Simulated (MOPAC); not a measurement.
Input file for MOPAC: PM6 on C2H2 (SMILES C#C), a point of a bond scan (R = 2.394 Å).

```
PM6 1SCF PRECISE CHARGE=0 THREADS=1
C2H2

C     -0.00000000 1    -0.00000000 1    -0.59839536 1
C      0.00000000 1     0.00000000 1     1.79518608 1
H     -0.00000000 1    -0.00000000 1    -1.66106504 1
H      0.00000000 1     0.00000000 1     2.85785576 1
```

It printed:

```
*******************************************************************************
 **                                                                           **
 **                              MOPAC v23.2.5                                **
 **                                                                           **
 *******************************************************************************
 ** MOPAC's Digital Object Identifier: https://doi.org/10.5281/zenodo.6511958 **
 **                                                                           **
 ** Please cite the open-source release paper for use of this MOPAC version:  **
 ** J. E. Moussa and J. J. P. Stewart (2026)                                  **
 ** MOPAC: An open-source semiempirical molecular orbital program             **
 ** J. Open Source Softw., 11(119), 8025, https://doi.org/10.21105/joss.08025 **
 *******************************************************************************

                              PM6 CALCULATION RESULTS

 *******************************************************************************
 *  PM6        - The PM6 Hamiltonian to be used
 *
 *
 *
 *                 CHARGE ON SYSTEM = 0
 *
 *
 *
 *  PRECISE    - TIGHTER CRITERIA TO BE USED
 *  1SCF       - DO 1 SCF AND THEN STOP
 *  THREADS=1  - MULTI-THREADING NOT USED
 *  T=         - A TIME OF 172800.0 SECONDS REQUESTED
 *  DUMP=N     - RESTART FILE WRITTEN EVERY 7200.0 SECONDS REQUESTED
 *******************************************************************************
PM6 1SCF PRECISE CHARGE=0 THREADS=1
 C2H2

   ATOM   CHEMICAL          X               Y               Z
  NUMBER   SYMBOL      (ANGSTROMS)     (ANGSTROMS)     (ANGSTROMS)

     1       C         -0.00000000  *  -0.00000000  *  -0.59839536  *
     2       C          0.00000000  *   0.00000000  *   1.79518608  *
     3       H         -0.00000000  *  -0.00000000  *  -1.66106504  *
     4       H          0.00000000  *   0.00000000  *   2.85785576  *



          CARTESIAN COORDINATES

    NO.       ATOM           X           Y           Z

     1         C         -0.0000     -0.0000     -0.5984
     2         C          0.0000      0.0000      1.7952
     3         H         -0.0000     -0.0000     -1.6611
     4         H          0.0000      0.0000      2.8579

 General Reference for PM6:
 "Optimization of Parameters for Semiempirical Methods V: Modification of NDDO Approximations
 and Application to 70 Elements", J. J. P. Stewart, J. Mol. Mod., 13, 1173-1213 (2007)
 URL: https://link.springer.com/article/10.1007/s00894-007-0233-4

           Empirical Formula: C2 H2  =     4 atoms



      MOLECULAR POINT GROUP   :   D*h


      RHF CALCULATION, NO. OF DOUBLY OCCUPIED LEVELS = 5


 -------------------------------------------------------------------------------
 PM6 1SCF PRECISE CHARGE=0 THREADS=1
 C2H2



     1SCF WAS SPECIFIED, SO BFGS WAS NOT USED
     SCF FIELD WAS ACHIEVED


                              PM6 CALCULATION
                                                       MOPAC v23.2.5 Linux




          FINAL HEAT OF FORMATION =        343.59763 KCAL/MOL =    1437.61248 KJ/MOL


          COSMO AREA              =         81.18 SQUARE ANGSTROMS
          COSMO VOLUME            =         62.07 CUBIC ANGSTROMS

          IONIZATION POTENTIAL    =          5.755993 EV
          HOMO LUMO ENERGIES (EV) =         -5.756 -0.059
          NO. OF FILLED LEVELS    =          5
          MOLECULAR WEIGHT        =         26.0378         POINT GROUP:  D*h

          MOLECULAR DIMENSIONS (Angstroms)

            Atom       Atom       Distance
            H     4    H     3     4.51892
            H     4    H     3     0.00000
            C     1    C     2     0.00000


          SCF CALCULATIONS        =          1





   ATOM   CHEMICAL          X               Y               Z
  NUMBER   SYMBOL      (ANGSTROMS)     (ANGSTROMS)     (ANGSTROMS)

     1       C         -0.00000000  *  -0.00000000  *  -0.59839536  *
     2       C          0.00000000  *   0.00000000  *   1.79518608  *
     3       H         -0.00000000  *  -0.00000000  *  -1.66106504  *
     4       H          0.00000000  *   0.00000000  *   2.85785576  *

                             CARTESIAN COORDINATES

   1    C       -0.000000000    -0.000000000    -0.598395360
   2    C        0.000000000     0.000000000     1.795186080
   3    H       -0.000000000    -0.000000000    -1.661065040
   4    H        0.000000000     0.000000000     2.857855760


           Empirical Formula: C2 H2  =     4 atoms



      MOLECULAR POINT GROUP   :   D*h


                  EIGENVALUES
 -19.46925 -19.28755 -11.18090  -8.68794  -5.75599  -0.05860   0.63962   1.07018
   6.61654   7.00708


              NET ATOMIC CHARGES AND DIPOLE CONTRIBUTIONS

  ATOM NO.   TYPE          CHARGE      No. of ELECS.   s-Pop       p-Pop
    1          C           0.066137        3.9339     1.78568     2.14819
    2          C           0.066137        3.9339     1.78568     2.14819
    3          H          -0.066137        1.0661     1.06614
    4          H          -0.066137        1.0661     1.06614
 DIPOLE           X         Y         Z       TOTAL
 POINT-CHG.     0.000     0.000     0.000     0.000
 HYBRID        -0.000    -0.000    -0.000     0.000
 SUM           -0.000    -0.000     0.000     0.000


          ATOMIC ORBITAL ELECTRON POPULATIONS

     Atom    s        px        py        pz
    1  C   1.78568   1.00000   0.00000   1.14819
    2  C   1.78568   1.00000   0.00000   1.14819
    3  H   1.06614
    4  H   1.06614

 **********************
 *                    *
 * JOB ENDED NORMALLY *
 *                    *
 **********************




 == MOPAC DONE ==
```

The run finished.

Cost: roughly 0.010 core-seconds.
